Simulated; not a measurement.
In plane-wave PAW LDA, Ni in the fcc (Cu type) structure (Fm-3m) relaxes to a = 3.424 Å. Ni has 12 nearest neighbours from 2.42 Å (cuboctahedral).

Electronic character: metallic (no gap). The magnetic state found is ferromagnetic.

The bulk modulus is 255 GPa. The relaxed-ion elastic constants in GPa are C11 = 347, C12 = 208, C44 = 160. The elastic constants imply a Debye temperature near 529 K.

Measured, for comparison: a (Å) 3.508 [static lattice; 0 K; as given in Daniel Mejia-Rodriguez, S. B. Trickey, Physical review. B. (2018), arXiv:1807.09216] against 3.424; B₀ (GPa) 192 [static lattice; 0 K; as given in Daniel Mejia-Rodriguez, S. B. Trickey, Physical review. B. (2018), arXiv:1807.09216] against 255; C11 (GPa) 261 [0 K or low temperature; 0 K; as given in Changle Li, Song Lu, Levente Vitos, Scripta Materialia (2021), arXiv:2102.01972] against 347. The calculation is for a static lattice.

The cell was relaxed with LDA under the symmetry of its start. The final state is ferromagnetic, chosen from 3 collinear starts compared on coarse meshes (ties went to the first, and starts can fall back to one state), not a proven ground state. Textbook magnetic order: ferromagnetic. As this level gives no gap, shear constants depend on the k-mesh and smearing (Fermi–Dirac, 0.1 eV here).

Potentials: the later of the program's two PAW sets.
